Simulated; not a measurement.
Rock-salt CsF, treated with r²SCAN+rVV10 (plane waves, PAW).

Numerical settings: plane-wave cutoff 560 eV, 10×10×10 k mesh, Fermi–Dirac smearing 0.01 eV, scalar-relativistic PAW data made under PBE.

Properties against volume:

```
V (Å³/atom)  P (GPa)  direct gap at Γ (eV)  smallest gap on the k mesh (eV)
-----------  -------  --------------------  -------------------------------
24.738          2.10                 6.927                            5.985
25.264          1.31                 6.800                            6.023
25.791          0.61                 6.678                            6.056
26.317          0.00                 6.562                            6.086
26.843         -0.55                 6.451                            6.061
27.370         -1.03                 6.344                            5.984
27.896         -1.45                 6.242                            5.910
```

The fundamental gap (6.09 eV at the equilibrium volume, with added k points) lies elsewhere than Γ–Γ.

Measured, for comparison: band gap 9.9 eV (temperature not stated, not corrected to a static lattice, our sources range from 9.90 to 10.00; as tabulated in Aguado et al. (1998), arXiv:cond-mat/9809176).

Spin–orbit coupling is not included.

The program is a code for electronic structure.
